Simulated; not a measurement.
Results of r²SCAN (PAW) for chalcopyrite AgGaSe2.

Numerical settings: plane-wave cutoff 560 eV, 8×8×8 k mesh, Fermi–Dirac smearing 0.01 eV, no spin polarisation, scalar-relativistic PAW data made under PBE.

Shape and atoms are relaxed at each volume.

The direct gap at Γ against volume; x = 100 ln(V/24.875 Å³). One gap is withheld.

```
V (Å³/atom)      x  gap (eV)
-----------  -----  --------
23.880       -4.08     0.958
24.377       -2.02     0.896
24.875        0.00     0.840
25.372        1.98     0.788
25.869        3.92         ?
```

Task: Fit a straight line to the rows shown, give the volume deformation potential and predict the withheld gap.

Result: Means of the 4 rows: x̄ = -1.030, ȳ = 0.8705 eV. Σ(x − x̄)(y − ȳ) = -0.5719 and Σ(x − x̄)² = 20.404, so the slope is -0.0280 eV per unit of x, and dE_g/d ln V = -2.8 eV. At x = 3.92: 0.8705 + (-0.0280) × (3.92 − (-1.030)) = 0.732 eV. The run gives 0.739 eV, 0.007 eV above the line, as the curve bends the same way over all rows.

Measured, for comparison: band gap 1.83 eV (temperature not stated, not corrected to a static lattice, direct or pseudo-direct at Γ; as tabulated in Ghosh et al. (2024), arXiv:2401.16805).

Spin–orbit coupling is not included.
